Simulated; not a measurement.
# CHSi (doublet): B3LYP, CAM-B3LYP, wB97M-V over a scan of the scale of all distances, 6-31G, part 2 of 3

Gaussian basis; 6-31G, all electrons in the functionals. Earlier steps stand in the parts before.

## (15) CAM-B3LYP, 1.747

Contents of in.yaml:

```yaml
crystal:
  periodic: [false, false, false]
  atoms:
    - {symbol: Si, position_ang: [0.000000, 0.000000, 0.132037]}
    - {symbol: C, position_ang: [0.000000, 0.000000, -2.883757]}
    - {symbol: H, position_ang: [0.000000, 0.000000, 2.751721]}
basis:
  gaussian: {orbitals: 6-31G}
magnetization: {spin_polarized: true, initial_magnetization: 1}
hamiltonian: {xc: {name: CAM-B3LYP}}
```

Run with:

```console
$ dft run in.yaml --threads 1 --pin off --events-out ev --progress --plain --max-ram 2393MiB
```

Output, shortened:

```text
Functional definition: CAM-B3LYP
  name "CAM-B3LYP"
  cite "Yanai, Tew & Handy, Chem. Phys. Lett. 393, 51 (2004) doi:10.1016/j.cplett.2004.06.011"
  cite "Iikura, Tsuneda, Yanai & Hirao, J. Chem. Phys. 115, 3540 (2001) doi:10.1063/1.1383587"
  cite "Becke, Phys. Rev. A 38, 3098 (1988) doi:10.1103/PhysRevA.38.3098"
  cite "Lee, Yang & Parr, Phys. Rev. B 37, 785 (1988) doi:10.1103/PhysRevB.37.785"
[...]
299 factors; integrals over basis functions are off by at most 1.3e-4 eV
126 factors; integrals over basis functions are off by at most 1.7e-5 eV
[...]
mean field -8917.36479048 eV, -327.7071116431 hartree, gradient 8.3e-6 eV, S^2 2.159687; 22 other end points of the search recorded, 0 dependent functions left out
reference -8917.36489248 eV, -327.7071153918 hartree; 11, 10 occupied and 13, 14 virtual orbitals, 299 factors
Total energy: -8917.36489248 eV, -327.7071153918 hartree
```

It took 15 s on 1 thread of Arm Neoverse V1, shared host.

From the report: ⟨S²⟩ of the determinant 2.160 (pure doublet: 0.75). The determinant is far from a pure spin state, so its energy mixes those of several spin states (harmless only where they are near-degenerate, as at dissociation).

From 1.000: +99.7 kcal/mol.

## (16) CAM-B3LYP, 1.987

Contents of in.yaml:

```yaml
crystal:
  periodic: [false, false, false]
  atoms:
    - {symbol: Si, position_ang: [0.000000, 0.000000, 0.150175]}
    - {symbol: C, position_ang: [0.000000, 0.000000, -3.279923]}
    - {symbol: H, position_ang: [0.000000, 0.000000, 3.129748]}
basis:
  gaussian: {orbitals: 6-31G}
magnetization: {spin_polarized: true, initial_magnetization: 1}
hamiltonian: {xc: {name: CAM-B3LYP}}
```

Same command.

Output, shortened:

```text
Functional definition: CAM-B3LYP
  name "CAM-B3LYP"
  cite "Yanai, Tew & Handy, Chem. Phys. Lett. 393, 51 (2004) doi:10.1016/j.cplett.2004.06.011"
  cite "Iikura, Tsuneda, Yanai & Hirao, J. Chem. Phys. 115, 3540 (2001) doi:10.1063/1.1383587"
  cite "Becke, Phys. Rev. A 38, 3098 (1988) doi:10.1103/PhysRevA.38.3098"
  cite "Lee, Yang & Parr, Phys. Rev. B 37, 785 (1988) doi:10.1103/PhysRevB.37.785"
[...]
299 factors; integrals over basis functions are off by at most 2.1e-4 eV
126 factors; integrals over basis functions are off by at most 2.5e-5 eV
[...]
mean field -8916.88654872 eV, -327.6895365826 hartree, gradient 3.4e-6 eV, S^2 2.401119; 19 other end points of the search recorded, 0 dependent functions left out
reference -8916.88665660 eV, -327.6895405471 hartree; 11, 10 occupied and 13, 14 virtual orbitals, 299 factors
Total energy: -8916.88665660 eV, -327.6895405471 hartree
```

It took 12 s on 1 thread of Arm Neoverse V1, shared host.

From the report: ⟨S²⟩ of the determinant 2.401 (pure doublet: 0.75). The determinant is far from a pure spin state, so its energy mixes those of several spin states (harmless only where they are near-degenerate, as at dissociation).

From 1.000: +110.7 kcal/mol.

## (17) CAM-B3LYP, 2.447

Contents of in.yaml:

```yaml
crystal:
  periodic: [false, false, false]
  atoms:
    - {symbol: Si, position_ang: [0.000000, 0.000000, -0.184942]}
    - {symbol: C, position_ang: [0.000000, 0.000000, 4.039241]}
    - {symbol: H, position_ang: [0.000000, 0.000000, -3.854299]}
basis:
  gaussian: {orbitals: 6-31G}
magnetization: {spin_polarized: true, initial_magnetization: 1}
hamiltonian: {xc: {name: CAM-B3LYP}}
```

Same command.

Output, shortened:

```text
Functional definition: CAM-B3LYP
  name "CAM-B3LYP"
  cite "Yanai, Tew & Handy, Chem. Phys. Lett. 393, 51 (2004) doi:10.1016/j.cplett.2004.06.011"
  cite "Iikura, Tsuneda, Yanai & Hirao, J. Chem. Phys. 115, 3540 (2001) doi:10.1063/1.1383587"
  cite "Becke, Phys. Rev. A 38, 3098 (1988) doi:10.1103/PhysRevA.38.3098"
  cite "Lee, Yang & Parr, Phys. Rev. B 37, 785 (1988) doi:10.1103/PhysRevB.37.785"
[...]
300 factors; integrals over basis functions are off by at most 1.9e-4 eV
126 factors; integrals over basis functions are off by at most 3.9e-5 eV
[...]
mean field -8916.51161813 eV, -327.6757581377 hartree, gradient 3.8e-6 eV, S^2 2.678788; 23 other end points of the search recorded, 0 dependent functions left out
reference -8916.51174137 eV, -327.6757626667 hartree; 11, 10 occupied and 13, 14 virtual orbitals, 300 factors
Total energy: -8916.51174137 eV, -327.6757626667 hartree
```

Wall time 17 s (1 thread of Arm Neoverse V1, shared host).

From the report: ⟨S²⟩ of the determinant 2.679 (pure doublet: 0.75). The determinant is far from a pure spin state, so its energy mixes those of several spin states (harmless only where they are near-degenerate, as at dissociation).

From 1.000: +119.3 kcal/mol.

## (18) wB97M-V, 0.871

Contents of in.yaml:

```yaml
crystal:
  periodic: [false, false, false]
  atoms:
    - {symbol: Si, position_ang: [0.000000, 0.000000, 0.065829]}
    - {symbol: C, position_ang: [0.000000, 0.000000, -1.437752]}
    - {symbol: H, position_ang: [0.000000, 0.000000, 1.371923]}
basis:
  gaussian: {orbitals: 6-31G}
magnetization: {spin_polarized: true, initial_magnetization: 1}
hamiltonian: {xc: {name: wB97M-V}}
output: {orbitals: {seedname: orbitals}}
```

Same command.

Output, shortened:

```text
Functional definition: wB97M-V
  name "wB97M-V"
  cite "Mardirossian & Head-Gordon, J. Chem. Phys. 144, 214110 (2016) doi:10.1063/1.4952647"
  cite "Becke, J. Chem. Phys. 107, 8554 (1997) doi:10.1063/1.475007"
  cite "Vydrov & Van Voorhis, J. Chem. Phys. 133, 244103 (2010) doi:10.1063/1.3521275"
  # Of w^i u^j: cxij and so on, Table III.
[...]
  gx(w, u) = 1 - cx + cx01*u + cx10*w
[...]
299 factors; integrals over basis functions are off by at most 1.1e-4 eV
116 factors; integrals over basis functions are off by at most 3.7e-6 eV
[...]
mean field -8920.35341715 eV, -327.8169416477 hartree, gradient 1.1e-5 eV, S^2 0.809611; 2 other end points of the search recorded, 0 dependent functions left out
reference -8920.35344842 eV, -327.8169427966 hartree; 11, 10 occupied and 13, 14 virtual orbitals, 299 factors
Total energy: -8920.35344842 eV, -327.8169427966 hartree
```

Wall time 6.5 s (1 thread of Arm Neoverse V1, shared host).

From the report: ⟨S²⟩ of the determinant 0.810 (pure doublet: 0.75).

## (19) wB97M-V, 1.000

Contents of in.yaml:

```yaml
crystal:
  periodic: [false, false, false]
  atoms:
    - {symbol: Si, position_ang: [0.000000, 0.000000, 0.075579]}
    - {symbol: C, position_ang: [0.000000, 0.000000, -1.650691]}
    - {symbol: H, position_ang: [0.000000, 0.000000, 1.575112]}
basis:
  gaussian: {orbitals: 6-31G}
magnetization: {spin_polarized: true, initial_magnetization: 1}
hamiltonian: {xc: {name: wB97M-V}}
output: {orbitals: {seedname: orbitals}}
```

Launched as before.

Output, shortened:

```text
Functional definition: wB97M-V
  name "wB97M-V"
  cite "Mardirossian & Head-Gordon, J. Chem. Phys. 144, 214110 (2016) doi:10.1063/1.4952647"
  cite "Becke, J. Chem. Phys. 107, 8554 (1997) doi:10.1063/1.475007"
  cite "Vydrov & Van Voorhis, J. Chem. Phys. 133, 244103 (2010) doi:10.1063/1.3521275"
  # Of w^i u^j: cxij and so on, Table III.
[...]
  gx(w, u) = 1 - cx + cx01*u + cx10*w
[...]
299 factors; integrals over basis functions are off by at most 1.6e-4 eV
116 factors; integrals over basis functions are off by at most 4.2e-6 eV
[...]
mean field -8921.42828885 eV, -327.8564424539 hartree, gradient 3.6e-5 eV, S^2 0.753815; 3 other end points of the search recorded, 0 dependent functions left out
reference -8921.42831974 eV, -327.8564435893 hartree; 11, 10 occupied and 13, 14 virtual orbitals, 299 factors
Total energy: -8921.42831974 eV, -327.8564435893 hartree
```

It took 4.6 s on 1 thread of Arm Neoverse V1, shared host.

From the report: ⟨S²⟩ of the determinant 0.754 (pure doublet: 0.75).

## (20) wB97M-V, 1.101

Contents of in.yaml:

```yaml
crystal:
  periodic: [false, false, false]
  atoms:
    - {symbol: Si, position_ang: [0.000000, 0.000000, 0.083212]}
    - {symbol: C, position_ang: [0.000000, 0.000000, -1.817411]}
    - {symbol: H, position_ang: [0.000000, 0.000000, 1.734198]}
basis:
  gaussian: {orbitals: 6-31G}
magnetization: {spin_polarized: true, initial_magnetization: 1}
hamiltonian: {xc: {name: wB97M-V}}
output: {orbitals: {seedname: orbitals}}
```

Launched as before.

Output:

```text
Functional definition: wB97M-V
  name "wB97M-V"
  cite "Mardirossian & Head-Gordon, J. Chem. Phys. 144, 214110 (2016) doi:10.1063/1.4952647"
  cite "Becke, J. Chem. Phys. 107, 8554 (1997) doi:10.1063/1.475007"
  cite "Vydrov & Van Voorhis, J. Chem. Phys. 133, 244103 (2010) doi:10.1063/1.3521275"
  # Of w^i u^j: cxij and so on, Table III.
  parameter omega = 0.3/bohr
  parameter cx = 0.15
  parameter cx01 = 1.007
  parameter cx10 = 0.259
  parameter css00 = 0.443
  parameter css04 = -1.437
  parameter css10 = -4.535
  parameter css20 = -3.390
  parameter css43 = 4.278
  parameter cos00 = 1.000
  parameter cos10 = 1.358
  parameter cos20 = 2.924
  parameter cos21 = -8.812
  parameter cos60 = -1.390
  parameter cos61 = 9.142
  parameter b = 6.0
  parameter c = 0.01
  gx(w, u) = 1 - cx + cx01*u + cx10*w
  gss(w, u) = css00 + css04*u^4 + css10*w + css20*w^2 + css43*w^4*u^3
  gos(w, u) = cos00 + cos10*w + (cos20 + cos21*u)*w^2 + (cos60 + cos61*u)*w^6
  exchange = spin_sum(e_x_unif_sr(omega)*gx(b97_w, b97_u_x)) + cx*exact_x_sr(omega) + exact_x_lr(omega)
  correlation = spin_sum(e_c_pw_mod_same_spin*gss(b97_w, b97_u_same))
      + integral(e_c_pw_mod_opposite_spin*gos(b97_w_opposite, b97_u_opposite)) + vv10(b, c)
299 factors; integrals over basis functions are off by at most 1.8e-4 eV
116 factors; integrals over basis functions are off by at most 4.1e-6 eV
mean field evaluation 1: about -8918.8747 eV, gradient 1.7e1 eV
mean field evaluation 2: about -8913.9781 eV, gradient 3.0e1 eV
mean field evaluation 4: about -8921.0542 eV, gradient 5.1e-1 eV
mean field evaluation 8: about -8921.0821 eV, gradient 1.2e-1 eV
mean field evaluation 16: about -8921.0876 eV, gradient 8.5e-3 eV
mean field evaluation 32: about -8920.9607 eV, gradient 6.6e-1 eV
mean field -8921.08757624 eV, -327.8439214965 hartree, gradient 3.4e-5 eV, S^2 0.798477; 2 other end points of the search recorded, 0 dependent functions left out
reference -8921.08760694 eV, -327.8439226247 hartree; 11, 10 occupied and 13, 14 virtual orbitals, 299 factors
Total energy: -8921.08760694 eV, -327.8439226247 hartree
```

It took 6.5 s on 1 thread of Arm Neoverse V1, shared host.

From the report: ⟨S²⟩ of the determinant 0.798 (pure doublet: 0.75).

From 1.000: +7.9 kcal/mol.

## (21) wB97M-V, 1.312

Contents of in.yaml:

```yaml
crystal:
  periodic: [false, false, false]
  atoms:
    - {symbol: Si, position_ang: [0.000000, 0.000000, 0.099160]}
    - {symbol: C, position_ang: [0.000000, 0.000000, -2.165707]}
    - {symbol: H, position_ang: [0.000000, 0.000000, 2.066547]}
basis:
  gaussian: {orbitals: 6-31G}
magnetization: {spin_polarized: true, initial_magnetization: 1}
hamiltonian: {xc: {name: wB97M-V}}
output: {orbitals: {seedname: orbitals}}
```

The command is unchanged.

Output:

```text
Functional definition: wB97M-V
  name "wB97M-V"
  cite "Mardirossian & Head-Gordon, J. Chem. Phys. 144, 214110 (2016) doi:10.1063/1.4952647"
  cite "Becke, J. Chem. Phys. 107, 8554 (1997) doi:10.1063/1.475007"
  cite "Vydrov & Van Voorhis, J. Chem. Phys. 133, 244103 (2010) doi:10.1063/1.3521275"
  # Of w^i u^j: cxij and so on, Table III.
  parameter omega = 0.3/bohr
  parameter cx = 0.15
  parameter cx01 = 1.007
  parameter cx10 = 0.259
  parameter css00 = 0.443
  parameter css04 = -1.437
  parameter css10 = -4.535
  parameter css20 = -3.390
  parameter css43 = 4.278
  parameter cos00 = 1.000
  parameter cos10 = 1.358
  parameter cos20 = 2.924
  parameter cos21 = -8.812
  parameter cos60 = -1.390
  parameter cos61 = 9.142
  parameter b = 6.0
  parameter c = 0.01
  gx(w, u) = 1 - cx + cx01*u + cx10*w
  gss(w, u) = css00 + css04*u^4 + css10*w + css20*w^2 + css43*w^4*u^3
  gos(w, u) = cos00 + cos10*w + (cos20 + cos21*u)*w^2 + (cos60 + cos61*u)*w^6
  exchange = spin_sum(e_x_unif_sr(omega)*gx(b97_w, b97_u_x)) + cx*exact_x_sr(omega) + exact_x_lr(omega)
  correlation = spin_sum(e_c_pw_mod_same_spin*gss(b97_w, b97_u_same))
      + integral(e_c_pw_mod_opposite_spin*gos(b97_w_opposite, b97_u_opposite)) + vv10(b, c)
299 factors; integrals over basis functions are off by at most 1.8e-4 eV
116 factors; integrals over basis functions are off by at most 5.7e-6 eV
mean field evaluation 1: about -8917.7158 eV, gradient 1.2e1 eV
mean field evaluation 2: about -8913.6233 eV, gradient 2.5e1 eV
mean field evaluation 4: about -8918.8689 eV, gradient 6.3e-1 eV
mean field evaluation 8: about -8918.8140 eV, gradient 4.5e-1 eV
mean field evaluation 16: about -8919.3151 eV, gradient 5.1e-5 eV
mean field evaluation 32: about -8918.9040 eV, gradient 8.0e-2 eV
mean field evaluation 64: about -8919.3150 eV, gradient 1.7e-2 eV
mean field -8919.31509441 eV, -327.7787839906 hartree, gradient 5.1e-5 eV, S^2 1.516551; 6 other end points of the search recorded, 0 dependent functions left out
reference -8919.31512495 eV, -327.7787851129 hartree; 11, 10 occupied and 13, 14 virtual orbitals, 299 factors
Total energy: -8919.31512495 eV, -327.7787851129 hartree
```

Wall time 12 s (1 thread of Arm Neoverse V1, shared host).

From the report: ⟨S²⟩ of the determinant 1.517 (pure doublet: 0.75). The determinant is far from a pure spin state, so its energy mixes those of several spin states (harmless only where they are near-degenerate, as at dissociation).

From 1.000: +48.7 kcal/mol.

## (22) wB97M-V, 1.516

Contents of in.yaml:

```yaml
crystal:
  periodic: [false, false, false]
  atoms:
    - {symbol: Si, position_ang: [0.000000, 0.000000, 0.114578]}
    - {symbol: C, position_ang: [0.000000, 0.000000, -2.502448]}
    - {symbol: H, position_ang: [0.000000, 0.000000, 2.387870]}
basis:
  gaussian: {orbitals: 6-31G}
magnetization: {spin_polarized: true, initial_magnetization: 1}
hamiltonian: {xc: {name: wB97M-V}}
output: {forces: true, orbitals: {seedname: orbitals}}
```

Same command.

Output:

```text
Functional definition: wB97M-V
  name "wB97M-V"
  cite "Mardirossian & Head-Gordon, J. Chem. Phys. 144, 214110 (2016) doi:10.1063/1.4952647"
  cite "Becke, J. Chem. Phys. 107, 8554 (1997) doi:10.1063/1.475007"
  cite "Vydrov & Van Voorhis, J. Chem. Phys. 133, 244103 (2010) doi:10.1063/1.3521275"
  # Of w^i u^j: cxij and so on, Table III.
  parameter omega = 0.3/bohr
  parameter cx = 0.15
  parameter cx01 = 1.007
  parameter cx10 = 0.259
  parameter css00 = 0.443
  parameter css04 = -1.437
  parameter css10 = -4.535
  parameter css20 = -3.390
  parameter css43 = 4.278
  parameter cos00 = 1.000
  parameter cos10 = 1.358
  parameter cos20 = 2.924
  parameter cos21 = -8.812
  parameter cos60 = -1.390
  parameter cos61 = 9.142
  parameter b = 6.0
  parameter c = 0.01
  gx(w, u) = 1 - cx + cx01*u + cx10*w
  gss(w, u) = css00 + css04*u^4 + css10*w + css20*w^2 + css43*w^4*u^3
  gos(w, u) = cos00 + cos10*w + (cos20 + cos21*u)*w^2 + (cos60 + cos61*u)*w^6
  exchange = spin_sum(e_x_unif_sr(omega)*gx(b97_w, b97_u_x)) + cx*exact_x_sr(omega) + exact_x_lr(omega)
  correlation = spin_sum(e_c_pw_mod_same_spin*gss(b97_w, b97_u_same))
      + integral(e_c_pw_mod_opposite_spin*gos(b97_w_opposite, b97_u_opposite)) + vv10(b, c)
299 factors; integrals over basis functions are off by at most 1.7e-4 eV
116 factors; integrals over basis functions are off by at most 7.1e-6 eV
mean field evaluation 1: about -8915.6938 eV, gradient 1.0e1 eV
mean field evaluation 2: about -8911.5591 eV, gradient 2.4e1 eV
mean field evaluation 4: about -8916.7902 eV, gradient 1.3e0 eV
mean field evaluation 8: about -8916.6576 eV, gradient 5.1e-1 eV
mean field evaluation 16: about -8917.8754 eV, gradient 7.1e-5 eV
mean field evaluation 32: about -8917.0710 eV, gradient 3.7e-2 eV
mean field evaluation 64: about -8917.8754 eV, gradient 3.7e-3 eV
mean field evaluation 96: about -8917.1388 eV, gradient 4.2e-1 eV
mean field -8917.87541908 eV, -327.7258768982 hartree, gradient 1.0e-5 eV, S^2 1.788417; 11 other end points of the search recorded, 0 dependent functions left out
the calculation of the forces begins
reference -8917.87544944 eV, -327.7258780137 hartree; 11, 10 occupied and 13, 14 virtual orbitals, 299 factors
Total energy: -8917.87544944 eV, -327.7258780137 hartree
Atom 0 at     0.000000     0.000000     0.114578 Å, force     0.000000    -0.000000     1.058917 eV/Å
Atom 1 at     0.000000     0.000000    -2.502448 Å, force    -0.000000    -0.000000     1.383821 eV/Å
Atom 2 at     0.000000     0.000000     2.387870 Å, force    -0.000000    -0.000000    -2.442737 eV/Å
Dipole moment:    -0.000000     0.000000     0.119667 e Å
```

Wall time 20 s (1 thread of Arm Neoverse V1, shared host).

From the report: ⟨S²⟩ of the determinant 1.788 (pure doublet: 0.75). The determinant is far from a pure spin state, so its energy mixes those of several spin states (harmless only where they are near-degenerate, as at dissociation).

From 1.000: +81.9 kcal/mol.

## (23) wB97M-V, 1.747

Contents of in.yaml:

```yaml
crystal:
  periodic: [false, false, false]
  atoms:
    - {symbol: Si, position_ang: [0.000000, 0.000000, 0.132037]}
    - {symbol: C, position_ang: [0.000000, 0.000000, -2.883757]}
    - {symbol: H, position_ang: [0.000000, 0.000000, 2.751721]}
basis:
  gaussian: {orbitals: 6-31G}
magnetization: {spin_polarized: true, initial_magnetization: 1}
hamiltonian: {xc: {name: wB97M-V}}
output: {forces: true, orbitals: {seedname: orbitals}}
```

The command is unchanged.

Output:

```text
Functional definition: wB97M-V
  name "wB97M-V"
  cite "Mardirossian & Head-Gordon, J. Chem. Phys. 144, 214110 (2016) doi:10.1063/1.4952647"
  cite "Becke, J. Chem. Phys. 107, 8554 (1997) doi:10.1063/1.475007"
  cite "Vydrov & Van Voorhis, J. Chem. Phys. 133, 244103 (2010) doi:10.1063/1.3521275"
  # Of w^i u^j: cxij and so on, Table III.
  parameter omega = 0.3/bohr
  parameter cx = 0.15
  parameter cx01 = 1.007
  parameter cx10 = 0.259
  parameter css00 = 0.443
  parameter css04 = -1.437
  parameter css10 = -4.535
  parameter css20 = -3.390
  parameter css43 = 4.278
  parameter cos00 = 1.000
  parameter cos10 = 1.358
  parameter cos20 = 2.924
  parameter cos21 = -8.812
  parameter cos60 = -1.390
  parameter cos61 = 9.142
  parameter b = 6.0
  parameter c = 0.01
  gx(w, u) = 1 - cx + cx01*u + cx10*w
  gss(w, u) = css00 + css04*u^4 + css10*w + css20*w^2 + css43*w^4*u^3
  gos(w, u) = cos00 + cos10*w + (cos20 + cos21*u)*w^2 + (cos60 + cos61*u)*w^6
  exchange = spin_sum(e_x_unif_sr(omega)*gx(b97_w, b97_u_x)) + cx*exact_x_sr(omega) + exact_x_lr(omega)
  correlation = spin_sum(e_c_pw_mod_same_spin*gss(b97_w, b97_u_same))
      + integral(e_c_pw_mod_opposite_spin*gos(b97_w_opposite, b97_u_opposite)) + vv10(b, c)
299 factors; integrals over basis functions are off by at most 1.3e-4 eV
116 factors; integrals over basis functions are off by at most 7.7e-6 eV
mean field evaluation 1: about -8912.3231 eV, gradient 1.2e1 eV
mean field evaluation 2: about -8899.3900 eV, gradient 3.4e1 eV
mean field evaluation 4: about -8914.0877 eV, gradient 3.0e0 eV
mean field evaluation 8: about -8914.3276 eV, gradient 8.6e-1 eV
mean field evaluation 16: about -8914.8897 eV, gradient 6.2e-1 eV
mean field evaluation 32: about -8916.2399 eV, gradient 5.8e-8 eV
mean field evaluation 64: about -8916.8016 eV, gradient 1.0e-1 eV
mean field evaluation 96: about -8916.8278 eV, gradient 3.6e-1 eV
mean field evaluation 128: about -8914.2289 eV, gradient 2.8e0 eV
mean field evaluation 160: about -8914.9385 eV, gradient 3.2e-1 eV
mean field -8916.84035950 eV, -327.6878391603 hartree, gradient 2.9e-8 eV, S^2 2.085703; 11 other end points of the search recorded, 0 dependent functions left out
the calculation of the forces begins
reference -8916.84039109 eV, -327.6878403210 hartree; 11, 10 occupied and 13, 14 virtual orbitals, 299 factors
Total energy: -8916.84039109 eV, -327.6878403210 hartree
Atom 0 at     0.000000     0.000000     0.132037 Å, force     0.000000     0.000000     0.861978 eV/Å
Atom 1 at     0.000000     0.000000    -2.883757 Å, force     0.000000    -0.000000     0.429836 eV/Å
Atom 2 at     0.000000     0.000000     2.751721 Å, force    -0.000000     0.000000    -1.291814 eV/Å
Dipole moment:     0.000000    -0.000000    -0.291020 e Å
```

Run time: 46 s. Hardware: 1 thread of Arm Neoverse V1, shared host.

From the report: ⟨S²⟩ of the determinant 2.086 (pure doublet: 0.75). The determinant is far from a pure spin state, so its energy mixes those of several spin states (harmless only where they are near-degenerate, as at dissociation).

From 1.000: +105.8 kcal/mol.

(Continued in part 3 of 3.)
